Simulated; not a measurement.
With PBE in a plane-wave PAW code, C in the diamond structure (Fd-3m) relaxes to a = 3.572 Å. C has 4 nearest neighbours from 1.55 Å (tetrahedral).

It is gapped at this level: 4.13 eV (indirect). The valence maximum lies at Γ and the conduction minimum on the Γ–X line, 73 % of the way from Γ (6 equivalent valleys).

Measured, for comparison: gap (eV) 5.48 [0 K or low temperature; as given in arXiv:1206.3780] against 4.13; a (Å) 3.553 [static lattice; 0 K; as given in Daniel Mejia-Rodriguez, S. B. Trickey, Physical review. B. (2018), arXiv:1807.09216] against 3.572. The calculation is for a static lattice.

The cell was relaxed with PBE under the symmetry of its start.

Potentials: the later of the program's two PAW sets.
